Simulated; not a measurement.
Q: KTaO3 (cubic perovskite, Pm-3m) is relaxed with plane-wave PAW PBE. What lattice parameters of the conventional cell result?

A: a = 4.024 Å.

Q: Is it a metal or does it have a gap at this level?

A: A gap of 2.16 eV, indirect.

Measured, for comparison: gap (eV) 3.64 [indirect; temperature not stated; as given in Burak Himmetoglu, Anderson Janotti, Journal of Physics Condensed Matter (2016), arXiv:1601.06205] against 2.16 (no spin–orbit coupling). The calculation is for a static lattice.

The cell was relaxed with PBE under the symmetry of its start. The run is not spin-polarised. Scalar-relativistic: spin–orbit coupling is off unless named, which matters more the heavier the elements.

Potentials: the later of the program's two PAW sets.
